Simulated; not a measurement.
**SiH₂O (triplet): PBE, BLYP, r2SCAN over a scan of the distance O1–H3 along a hydrogen transfer, cc-pVDZ**

Aim: run SiH₂O (triplet) with these functionals over a scan of the distance O1–H3 along a hydrogen transfer, and hold them against the top wave-function level at the same points.

Program: an electronic-structure code, Gaussian basis. Level of theory: cc-pVDZ, all electrons in the functionals. These are calculated values, not measurements.

Plan: PBE, BLYP, r2SCAN, at 0.892 Å; 0.960 Å; 1.054 Å; 1.149 Å; 1.244 Å; 1.339 Å; 1.434 Å; 1.529 Å; 1.624 Å.

16 further runs of the same task are left out: 8 for a known fault of the program, 8 that didn't finish.

### 1 The geometry

The geometry derives from fragments relaxed apart (PBE0/def2-TZVP) and kept rigid, so it is no stationary point. A hydrogen atom is moved between rigid fragments.

4 atoms, charge 0, spin multiplicity 3.

Atoms are counted from 1 here; the program's logs count them from 0.

Bond lengths: O1–H2 0.960 Å, O1–H3 0.960 Å. Angles: H2–O1–H3 105.1°.

No dispersion term is added.

The geometry shown and the zero of energy belong to the point 0.960 Å. The yardstick, UCCSDT(Q), and other wave-function levels (R restricted, U unrestricted, valence and pair active spaces) come from earlier runs.

### 2 PBE, 0.892 Å

in.yaml

```yaml
crystal:
  periodic: [false, false, false]
  atoms:
    - {symbol: O, position_ang: [-0.926673, -0.231644, 0.000000]}
    - {symbol: H, position_ang: [-1.175982, 0.694932, 0.000000]}
    - {symbol: H, position_ang: [-0.034673, -0.231644, 0.000000]}
    - {symbol: Si, position_ang: [2.137327, -0.231644, 0.000000]}
basis:
  gaussian: {orbitals: cc-pVDZ}
magnetization: {spin_polarized: true, initial_magnetization: 2}
hamiltonian: {xc: {name: PBE}}
output: {orbitals: {seedname: orbitals}}
```

Run with:

```
> dft run in.yaml --threads 1 --pin off --events-out ev --progress --plain --max-ram 2393MiB
```

Log:

```text
Functional definition: PBE
  name "PBE"
  cite "Perdew, Burke & Ernzerhof, Phys. Rev. Lett. 77, 3865 (1996) doi:10.1103/PhysRevLett.77.3865"
  parent pbe
  parameter kappa = 0.804
  parameter beta = 0.06672455060314922
  exchange = pbe_x(kappa = kappa, mu = beta*pi^2/3)
  correlation = pbe_c(beta = beta)
489 factors; their error is unknown
mean field evaluation 1: about -9941.8548 eV, gradient 3.8e1 eV
mean field evaluation 2: about -9832.2804 eV, gradient 1.1e2 eV
mean field evaluation 4: about -9946.8316 eV, gradient 5.6e0 eV
mean field evaluation 8: about -9946.9796 eV, gradient 6.7e-2 eV
mean field evaluation 16: about -9946.9796 eV, gradient 5.6e-6 eV
mean field evaluation 32: about -9946.9796 eV, gradient 1.8e-6 eV
mean field evaluation 64: about -9946.9291 eV, gradient 4.0e-3 eV
mean field evaluation 96: about -9946.9778 eV, gradient 4.8e-2 eV
mean field -9946.97964992 eV, -365.5447598297 hartree, gradient 5.5e-6 eV, S^2 2.004369; 8 other end points of the search recorded, 0 dependent functions left out
reference -9946.97967718 eV, -365.5447608314 hartree; 13, 11 occupied and 29, 31 virtual orbitals, 489 factors
Total energy: -9946.97967718 eV, -365.5447608314 hartree
```

It took 7 s on 1 thread of Arm Neoverse V1, shared host.

From the report: ⟨S²⟩ of the determinant 2.004 (pure triplet: 2.00).

### 3 PBE, 0.960 Å

in.yaml

```yaml
crystal:
  periodic: [false, false, false]
  atoms:
    - {symbol: O, position_ang: [-0.943555, -0.231644, 0.000000]}
    - {symbol: H, position_ang: [-1.192864, 0.694932, 0.000000]}
    - {symbol: H, position_ang: [0.015974, -0.231644, 0.000000]}
    - {symbol: Si, position_ang: [2.120445, -0.231644, 0.000000]}
basis:
  gaussian: {orbitals: cc-pVDZ}
magnetization: {spin_polarized: true, initial_magnetization: 2}
hamiltonian: {xc: {name: PBE}}
output: {orbitals: {seedname: orbitals}}
```

Launched as before.

Log:

```text
Functional definition: PBE
  name "PBE"
  cite "Perdew, Burke & Ernzerhof, Phys. Rev. Lett. 77, 3865 (1996) doi:10.1103/PhysRevLett.77.3865"
  parent pbe
  parameter kappa = 0.804
  parameter beta = 0.06672455060314922
  exchange = pbe_x(kappa = kappa, mu = beta*pi^2/3)
  correlation = pbe_c(beta = beta)
489 factors; their error is unknown
mean field evaluation 1: about -9942.1171 eV, gradient 3.8e1 eV
mean field evaluation 2: about -9827.3513 eV, gradient 1.2e2 eV
mean field evaluation 4: about -9947.0684 eV, gradient 4.8e0 eV
mean field evaluation 8: about -9947.1998 eV, gradient 7.5e-2 eV
mean field evaluation 16: about -9947.1998 eV, gradient 7.3e-6 eV
mean field evaluation 32: about -9947.1998 eV, gradient 1.3e-6 eV
mean field evaluation 64: about -9947.1465 eV, gradient 5.7e-2 eV
mean field evaluation 96: about -9947.1759 eV, gradient 7.8e-2 eV
mean field -9947.19981380 eV, -365.5528507031 hartree, gradient 7.2e-6 eV, S^2 2.004707; 8 other end points of the search recorded, 0 dependent functions left out
reference -9947.19984109 eV, -365.5528517058 hartree; 13, 11 occupied and 29, 31 virtual orbitals, 489 factors
Total energy: -9947.19984109 eV, -365.5528517058 hartree
```

Run time: 7 s. Hardware: 1 thread of Arm Neoverse V1, shared host.

From the report: ⟨S²⟩ of the determinant 2.005 (pure triplet: 2.00).

### 4 PBE, 1.054 Å

in.yaml

```yaml
crystal:
  periodic: [false, false, false]
  atoms:
    - {symbol: O, position_ang: [-0.967173, -0.231644, 0.000000]}
    - {symbol: H, position_ang: [-1.216482, 0.694932, 0.000000]}
    - {symbol: H, position_ang: [0.086827, -0.231644, 0.000000]}
    - {symbol: Si, position_ang: [2.096827, -0.231644, 0.000000]}
basis:
  gaussian: {orbitals: cc-pVDZ}
magnetization: {spin_polarized: true, initial_magnetization: 2}
hamiltonian: {xc: {name: PBE}}
output: {orbitals: {seedname: orbitals}}
```

The command is unchanged.

Log:

```text
Functional definition: PBE
  name "PBE"
  cite "Perdew, Burke & Ernzerhof, Phys. Rev. Lett. 77, 3865 (1996) doi:10.1103/PhysRevLett.77.3865"
  parent pbe
  parameter kappa = 0.804
  parameter beta = 0.06672455060314922
  exchange = pbe_x(kappa = kappa, mu = beta*pi^2/3)
  correlation = pbe_c(beta = beta)
489 factors; their error is unknown
mean field evaluation 1: about -9941.8638 eV, gradient 3.8e1 eV
mean field evaluation 2: about -9812.2565 eV, gradient 1.2e2 eV
mean field evaluation 4: about -9946.8996 eV, gradient 4.9e0 eV
mean field evaluation 8: about -9947.1480 eV, gradient 8.0e-2 eV
mean field evaluation 16: about -9947.1480 eV, gradient 7.6e-6 eV
mean field evaluation 32: about -9947.0917 eV, gradient 1.4e-2 eV
mean field evaluation 64: about -9947.0749 eV, gradient 9.8e-6 eV
mean field evaluation 96: about -9942.7088 eV, gradient 9.9e0 eV
mean field -9947.14802328 eV, -365.5509474363 hartree, gradient 7.7e-6 eV, S^2 2.005395; 8 other end points of the search recorded, 0 dependent functions left out
reference -9947.14805061 eV, -365.5509484409 hartree; 13, 11 occupied and 29, 31 virtual orbitals, 489 factors
Total energy: -9947.14805061 eV, -365.5509484409 hartree
```

It took 6.5 s on 1 thread of Arm Neoverse V1, shared host.

From the report: ⟨S²⟩ of the determinant 2.005 (pure triplet: 2.00).

From 0.960 Å: +5.0 kJ/mol.

### 5 PBE, 1.149 Å

in.yaml

```yaml
crystal:
  periodic: [false, false, false]
  atoms:
    - {symbol: O, position_ang: [-0.990923, -0.231644, 0.000000]}
    - {symbol: H, position_ang: [-1.240232, 0.694932, 0.000000]}
    - {symbol: H, position_ang: [0.158077, -0.231644, 0.000000]}
    - {symbol: Si, position_ang: [2.073077, -0.231644, 0.000000]}
basis:
  gaussian: {orbitals: cc-pVDZ}
magnetization: {spin_polarized: true, initial_magnetization: 2}
hamiltonian: {xc: {name: PBE}}
output: {orbitals: {seedname: orbitals}}
```

Launched as before.

Log:

```text
Functional definition: PBE
  name "PBE"
  cite "Perdew, Burke & Ernzerhof, Phys. Rev. Lett. 77, 3865 (1996) doi:10.1103/PhysRevLett.77.3865"
  parent pbe
  parameter kappa = 0.804
  parameter beta = 0.06672455060314922
  exchange = pbe_x(kappa = kappa, mu = beta*pi^2/3)
  correlation = pbe_c(beta = beta)
489 factors; their error is unknown
mean field evaluation 1: about -9941.1785 eV, gradient 3.9e1 eV
mean field evaluation 2: about -9792.2911 eV, gradient 1.3e2 eV
mean field evaluation 4: about -9943.9534 eV, gradient 2.1e1 eV
mean field evaluation 8: about -9946.9171 eV, gradient 3.6e-2 eV
mean field evaluation 16: about -9946.8986 eV, gradient 1.7e-5 eV
mean field evaluation 32: about -9946.8961 eV, gradient 4.4e-1 eV
mean field evaluation 64: about -9946.8331 eV, gradient 1.3e-1 eV
mean field evaluation 96: about -9942.7595 eV, gradient 3.6e0 eV
mean field -9946.89861163 eV, -365.5417817273 hartree, gradient 3.5e-6 eV, S^2 2.006359; 7 other end points of the search recorded, 0 dependent functions left out
reference -9946.89863903 eV, -365.5417827342 hartree; 13, 11 occupied and 29, 31 virtual orbitals, 489 factors
Total energy: -9946.89863903 eV, -365.5417827342 hartree
```

Wall time 6 s (1 thread of Arm Neoverse V1, shared host).

From the report: ⟨S²⟩ of the determinant 2.006 (pure triplet: 2.00).

From 0.960 Å: +29.1 kJ/mol.

### 6 PBE, 1.244 Å

in.yaml

```yaml
crystal:
  periodic: [false, false, false]
  atoms:
    - {symbol: O, position_ang: [-1.014673, -0.231644, 0.000000]}
    - {symbol: H, position_ang: [-1.263982, 0.694932, 0.000000]}
    - {symbol: H, position_ang: [0.229327, -0.231644, 0.000000]}
    - {symbol: Si, position_ang: [2.049327, -0.231644, 0.000000]}
basis:
  gaussian: {orbitals: cc-pVDZ}
magnetization: {spin_polarized: true, initial_magnetization: 2}
hamiltonian: {xc: {name: PBE}}
output: {orbitals: {seedname: orbitals}}
```

The command is unchanged.

Log:

```text
Functional definition: PBE
  name "PBE"
  cite "Perdew, Burke & Ernzerhof, Phys. Rev. Lett. 77, 3865 (1996) doi:10.1103/PhysRevLett.77.3865"
  parent pbe
  parameter kappa = 0.804
  parameter beta = 0.06672455060314922
  exchange = pbe_x(kappa = kappa, mu = beta*pi^2/3)
  correlation = pbe_c(beta = beta)
489 factors; their error is unknown
mean field evaluation 1: about -9940.2893 eV, gradient 4.0e1 eV
mean field evaluation 2: about -9773.5558 eV, gradient 1.3e2 eV
mean field evaluation 4: about -9925.7881 eV, gradient 5.7e1 eV
mean field evaluation 8: about -9946.6157 eV, gradient 1.2e-1 eV
mean field evaluation 16: about -9946.5973 eV, gradient 2.9e-4 eV
mean field evaluation 32: about -9946.3950 eV, gradient 5.0e0 eV
mean field evaluation 64: about -9946.5192 eV, gradient 2.3e-2 eV
mean field evaluation 96: about -9944.4504 eV, gradient 7.4e0 eV
mean field -9946.59726341 eV, -365.5307073844 hartree, gradient 2.9e-6 eV, S^2 2.007268; 8 other end points of the search recorded, 0 dependent functions left out
reference -9946.59729086 eV, -365.5307083933 hartree; 13, 11 occupied and 29, 31 virtual orbitals, 489 factors
Total energy: -9946.59729086 eV, -365.5307083933 hartree
```

Wall time 5.5 s (1 thread of Arm Neoverse V1, shared host).

From the report: ⟨S²⟩ of the determinant 2.007 (pure triplet: 2.00).

From 0.960 Å: +58.1 kJ/mol.

### 7 PBE, 1.339 Å

in.yaml

```yaml
crystal:
  periodic: [false, false, false]
  atoms:
    - {symbol: O, position_ang: [-1.038423, -0.231644, 0.000000]}
    - {symbol: H, position_ang: [-1.287732, 0.694932, 0.000000]}
    - {symbol: H, position_ang: [0.300577, -0.231644, 0.000000]}
    - {symbol: Si, position_ang: [2.025577, -0.231644, 0.000000]}
basis:
  gaussian: {orbitals: cc-pVDZ}
magnetization: {spin_polarized: true, initial_magnetization: 2}
hamiltonian: {xc: {name: PBE}}
output: {orbitals: {seedname: orbitals}}
```

Same command.

Log:

```text
Functional definition: PBE
  name "PBE"
  cite "Perdew, Burke & Ernzerhof, Phys. Rev. Lett. 77, 3865 (1996) doi:10.1103/PhysRevLett.77.3865"
  parent pbe
  parameter kappa = 0.804
  parameter beta = 0.06672455060314922
  exchange = pbe_x(kappa = kappa, mu = beta*pi^2/3)
  correlation = pbe_c(beta = beta)
489 factors; their error is unknown
mean field evaluation 1: about -9939.3196 eV, gradient 4.1e1 eV
mean field evaluation 2: about -9758.2632 eV, gradient 1.3e2 eV
mean field evaluation 4: about -9905.3416 eV, gradient 7.1e1 eV
mean field evaluation 8: about -9946.3337 eV, gradient 3.4e-1 eV
mean field evaluation 16: about -9946.3156 eV, gradient 9.4e-5 eV
mean field evaluation 32: about -9946.2910 eV, gradient 4.8e-1 eV
mean field evaluation 64: about -9946.2284 eV, gradient 2.6e-5 eV
mean field evaluation 96: about -9942.3307 eV, gradient 6.6e0 eV
mean field -9946.31561455 eV, -365.5203569798 hartree, gradient 8.5e-6 eV, S^2 2.007362; 8 other end points of the search recorded, 0 dependent functions left out
reference -9946.31564203 eV, -365.5203579896 hartree; 13, 11 occupied and 29, 31 virtual orbitals, 489 factors
Total energy: -9946.31564203 eV, -365.5203579896 hartree
```

It took 5.5 s on 1 thread of Arm Neoverse V1, shared host.

From the report: ⟨S²⟩ of the determinant 2.007 (pure triplet: 2.00).

From 0.960 Å: +85.3 kJ/mol.

### 8 PBE, 1.434 Å

in.yaml

```yaml
crystal:
  periodic: [false, false, false]
  atoms:
    - {symbol: O, position_ang: [-1.062173, -0.231644, 0.000000]}
    - {symbol: H, position_ang: [-1.311482, 0.694932, 0.000000]}
    - {symbol: H, position_ang: [0.371827, -0.231644, 0.000000]}
    - {symbol: Si, position_ang: [2.001827, -0.231644, 0.000000]}
basis:
  gaussian: {orbitals: cc-pVDZ}
magnetization: {spin_polarized: true, initial_magnetization: 2}
hamiltonian: {xc: {name: PBE}}
output: {orbitals: {seedname: orbitals}}
```

The command is unchanged.

Log:

```text
Functional definition: PBE
  name "PBE"
  cite "Perdew, Burke & Ernzerhof, Phys. Rev. Lett. 77, 3865 (1996) doi:10.1103/PhysRevLett.77.3865"
  parent pbe
  parameter kappa = 0.804
  parameter beta = 0.06672455060314922
  exchange = pbe_x(kappa = kappa, mu = beta*pi^2/3)
  correlation = pbe_c(beta = beta)
489 factors; their error is unknown
mean field evaluation 1: about -9938.2864 eV, gradient 4.2e1 eV
mean field evaluation 2: about -9746.2224 eV, gradient 1.3e2 eV
mean field evaluation 4: about -9896.6999 eV, gradient 7.2e1 eV
mean field evaluation 8: about -9946.0828 eV, gradient 7.6e-1 eV
mean field evaluation 16: about -9946.0697 eV, gradient 4.3e-4 eV
mean field evaluation 32: about -9945.5423 eV, gradient 3.4e0 eV
mean field evaluation 64: about -9945.9806 eV, gradient 3.5e-6 eV
mean field evaluation 96: about -9945.9993 eV, gradient 1.7e0 eV
mean field -9946.06972935 eV, -365.5113208656 hartree, gradient 6.3e-6 eV, S^2 2.006475; 10 other end points of the search recorded, 0 dependent functions left out
reference -9946.06975680 eV, -365.5113218742 hartree; 13, 11 occupied and 29, 31 virtual orbitals, 489 factors
Total energy: -9946.06975680 eV, -365.5113218742 hartree
```

It took 6 s on 1 thread of Arm Neoverse V1, shared host.

From the report: ⟨S²⟩ of the determinant 2.006 (pure triplet: 2.00).

From 0.960 Å: +109.0 kJ/mol.

### 9 PBE, 1.529 Å

in.yaml

```yaml
crystal:
  periodic: [false, false, false]
  atoms:
    - {symbol: O, position_ang: [-1.085923, -0.231644, 0.000000]}
    - {symbol: H, position_ang: [-1.335232, 0.694932, 0.000000]}
    - {symbol: H, position_ang: [0.443077, -0.231644, 0.000000]}
    - {symbol: Si, position_ang: [1.978077, -0.231644, 0.000000]}
basis:
  gaussian: {orbitals: cc-pVDZ}
magnetization: {spin_polarized: true, initial_magnetization: 2}
hamiltonian: {xc: {name: PBE}}
output: {orbitals: {seedname: orbitals}}
```

The command is unchanged.

Log (excerpt; [...] marks lines left out):

```text
Functional definition: PBE
  name "PBE"
  cite "Perdew, Burke & Ernzerhof, Phys. Rev. Lett. 77, 3865 (1996) doi:10.1103/PhysRevLett.77.3865"
  parent pbe
[...]
489 factors; their error is unknown
[...]
mean field -9945.83100848 eV, -365.5025480353 hartree, gradient 7.5e-6 eV, S^2 2.005479; 13 other end points of the search recorded, 0 dependent functions left out
reference -9945.83103584 eV, -365.5025490408 hartree; 13, 11 occupied and 29, 31 virtual orbitals, 489 factors
Total energy: -9945.83103584 eV, -365.5025490408 hartree
```

It took 7 s on 1 thread of Arm Neoverse V1, shared host.

From the report: ⟨S²⟩ of the determinant 2.005 (pure triplet: 2.00).

From 0.960 Å: +132.1 kJ/mol.

### 10 PBE, 1.624 Å

in.yaml

```yaml
crystal:
  periodic: [false, false, false]
  atoms:
    - {symbol: O, position_ang: [-1.109673, -0.231644, 0.000000]}
    - {symbol: H, position_ang: [-1.358982, 0.694932, 0.000000]}
    - {symbol: H, position_ang: [0.514327, -0.231644, 0.000000]}
    - {symbol: Si, position_ang: [1.954327, -0.231644, 0.000000]}
basis:
  gaussian: {orbitals: cc-pVDZ}
magnetization: {spin_polarized: true, initial_magnetization: 2}
hamiltonian: {xc: {name: PBE}}
output: {orbitals: {seedname: orbitals}}
```

The command is unchanged.

Log (excerpt; [...] marks lines left out):

```text
Functional definition: PBE
  name "PBE"
  cite "Perdew, Burke & Ernzerhof, Phys. Rev. Lett. 77, 3865 (1996) doi:10.1103/PhysRevLett.77.3865"
  parent pbe
[...]
489 factors; their error is unknown
[...]
mean field -9945.53713647 eV, -365.4917484382 hartree, gradient 8.6e-6 eV, S^2 2.004864; 13 other end points of the search recorded, 0 dependent functions left out
reference -9945.53716373 eV, -365.4917494397 hartree; 13, 11 occupied and 29, 31 virtual orbitals, 489 factors
Total energy: -9945.53716373 eV, -365.4917494397 hartree
```

Run time: 6.5 s. Hardware: 1 thread of Arm Neoverse V1, shared host.

From the report: ⟨S²⟩ of the determinant 2.005 (pure triplet: 2.00).

From 0.960 Å: +160.4 kJ/mol.

### 11 BLYP, 0.892 Å

in.yaml

```yaml
crystal:
  periodic: [false, false, false]
  atoms:
    - {symbol: O, position_ang: [-0.926673, -0.231644, 0.000000]}
    - {symbol: H, position_ang: [-1.175982, 0.694932, 0.000000]}
    - {symbol: H, position_ang: [-0.034673, -0.231644, 0.000000]}
    - {symbol: Si, position_ang: [2.137327, -0.231644, 0.000000]}
basis:
  gaussian: {orbitals: cc-pVDZ}
magnetization: {spin_polarized: true, initial_magnetization: 2}
hamiltonian: {xc: {name: BLYP}}
```

The command is unchanged.

Log (excerpt; [...] marks lines left out):

```text
Functional definition: BLYP
  name "BLYP"
  cite "Becke, Phys. Rev. A 38, 3098 (1988) doi:10.1103/PhysRevA.38.3098"
  cite "Lee, Yang & Parr, Phys. Rev. B 37, 785 (1988) doi:10.1103/PhysRevB.37.785"
[...]
489 factors; their error is unknown
[...]
mean field -9952.84862140 eV, -365.7604405535 hartree, gradient 8.0e-6 eV, S^2 2.002901; 10 other end points of the search recorded, 0 dependent functions left out
reference -9952.84885905 eV, -365.7604492867 hartree; 13, 11 occupied and 29, 31 virtual orbitals, 489 factors
Total energy: -9952.84885905 eV, -365.7604492867 hartree
```

Wall time 9 s (1 thread of Arm Neoverse V1, shared host).

From the report: ⟨S²⟩ of the determinant 2.003 (pure triplet: 2.00).

### 12 BLYP, 0.960 Å

in.yaml

```yaml
crystal:
  periodic: [false, false, false]
  atoms:
    - {symbol: O, position_ang: [-0.943555, -0.231644, 0.000000]}
    - {symbol: H, position_ang: [-1.192864, 0.694932, 0.000000]}
    - {symbol: H, position_ang: [0.015974, -0.231644, 0.000000]}
    - {symbol: Si, position_ang: [2.120445, -0.231644, 0.000000]}
basis:
  gaussian: {orbitals: cc-pVDZ}
magnetization: {spin_polarized: true, initial_magnetization: 2}
hamiltonian: {xc: {name: BLYP}}
```

Same command.

Log (excerpt; [...] marks lines left out):

```text
Functional definition: BLYP
  name "BLYP"
  cite "Becke, Phys. Rev. A 38, 3098 (1988) doi:10.1103/PhysRevA.38.3098"
  cite "Lee, Yang & Parr, Phys. Rev. B 37, 785 (1988) doi:10.1103/PhysRevB.37.785"
[...]
489 factors; their error is unknown
[...]
mean field -9953.06832584 eV, -365.7685145425 hartree, gradient 1.5e-6 eV, S^2 2.003041; 8 other end points of the search recorded, 0 dependent functions left out
reference -9953.06856392 eV, -365.7685232918 hartree; 13, 11 occupied and 29, 31 virtual orbitals, 489 factors
Total energy: -9953.06856392 eV, -365.7685232918 hartree
```

It took 7.5 s on 1 thread of Arm Neoverse V1, shared host.

From the report: ⟨S²⟩ of the determinant 2.003 (pure triplet: 2.00).

### 13 BLYP, 1.054 Å

in.yaml

```yaml
crystal:
  periodic: [false, false, false]
  atoms:
    - {symbol: O, position_ang: [-0.967173, -0.231644, 0.000000]}
    - {symbol: H, position_ang: [-1.216482, 0.694932, 0.000000]}
    - {symbol: H, position_ang: [0.086827, -0.231644, 0.000000]}
    - {symbol: Si, position_ang: [2.096827, -0.231644, 0.000000]}
basis:
  gaussian: {orbitals: cc-pVDZ}
magnetization: {spin_polarized: true, initial_magnetization: 2}
hamiltonian: {xc: {name: BLYP}}
```

The command is unchanged.

Log (excerpt; [...] marks lines left out):

```text
Functional definition: BLYP
  name "BLYP"
  cite "Becke, Phys. Rev. A 38, 3098 (1988) doi:10.1103/PhysRevA.38.3098"
  cite "Lee, Yang & Parr, Phys. Rev. B 37, 785 (1988) doi:10.1103/PhysRevB.37.785"
[...]
489 factors; their error is unknown
[...]
mean field -9953.02068622 eV, -365.7667638189 hartree, gradient 2.5e-6 eV, S^2 2.003342; 6 other end points of the search recorded, 0 dependent functions left out
reference -9953.02092512 eV, -365.7667725983 hartree; 13, 11 occupied and 29, 31 virtual orbitals, 489 factors
Total energy: -9953.02092512 eV, -365.7667725983 hartree
```

Wall time 6.5 s (1 thread of Arm Neoverse V1, shared host).

From the report: ⟨S²⟩ of the determinant 2.003 (pure triplet: 2.00).

From 0.960 Å: +4.6 kJ/mol.

### 14 BLYP, 1.149 Å

in.yaml

```yaml
crystal:
  periodic: [false, false, false]
  atoms:
    - {symbol: O, position_ang: [-0.990923, -0.231644, 0.000000]}
    - {symbol: H, position_ang: [-1.240232, 0.694932, 0.000000]}
    - {symbol: H, position_ang: [0.158077, -0.231644, 0.000000]}
    - {symbol: Si, position_ang: [2.073077, -0.231644, 0.000000]}
basis:
  gaussian: {orbitals: cc-pVDZ}
magnetization: {spin_polarized: true, initial_magnetization: 2}
hamiltonian: {xc: {name: BLYP}}
```

Same command.

Log (excerpt; [...] marks lines left out):

```text
Functional definition: BLYP
  name "BLYP"
  cite "Becke, Phys. Rev. A 38, 3098 (1988) doi:10.1103/PhysRevA.38.3098"
  cite "Lee, Yang & Parr, Phys. Rev. B 37, 785 (1988) doi:10.1103/PhysRevB.37.785"
[...]
489 factors; their error is unknown
[...]
mean field -9952.78131881 eV, -365.7579672287 hartree, gradient 3.3e-6 eV, S^2 2.003795; 7 other end points of the search recorded, 0 dependent functions left out
reference -9952.78155872 eV, -365.7579760452 hartree; 13, 11 occupied and 29, 31 virtual orbitals, 489 factors
Total energy: -9952.78155872 eV, -365.7579760452 hartree
```

It took 5.5 s on 1 thread of Arm Neoverse V1, shared host.

From the report: ⟨S²⟩ of the determinant 2.004 (pure triplet: 2.00).

From 0.960 Å: +27.7 kJ/mol.

[end of part 1 of 2]
